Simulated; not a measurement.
B20 (FeSi-type) RuSi was calculated with r²SCAN (plane waves, PAW).

Settings: plane-wave cutoff 560 eV, 8×8×8 k mesh, Fermi–Dirac smearing 0.01 eV, no spin polarisation, scalar-relativistic PAW data made under PBE.

Cell (measured lattice):

```
CELL_PARAMETERS angstrom
      4.70590     0.00000     0.00000
      0.00000     4.70590     0.00000
      0.00000     0.00000     4.70590
ATOMIC_POSITIONS crystal
  Si 0.16212 0.33788 0.66212
  Si 0.66212 0.16212 0.33788
  Si 0.83788 0.83788 0.83788
  Si 0.33788 0.66212 0.16212
  Ru 0.86987 0.63013 0.36987
  Ru 0.36987 0.86987 0.63013
  Ru 0.13013 0.13013 0.13013
  Ru 0.63013 0.36987 0.86987
```

Give the computed band gap, smallest direct gap on the k points sampled and Γ–Γ gap.


- band gap = 0.29 eV
- smallest direct gap on the k points sampled = 0.40 eV
- Γ–Γ gap = 1.54 eV

Measured, for comparison: band gap 0.28 ± 0.03 eV (temperature not stated, not corrected to a static lattice, resistivity; middle of the range; as tabulated in Tomczak (2018), arXiv:1802.07220).

Note: cell and atoms aren't relaxed at this level (largest force component 0.04 eV/Å, pressure -0.5 GPa).

Spin–orbit coupling is not included.

The computed numbers hold no vibrational or temperature effects.
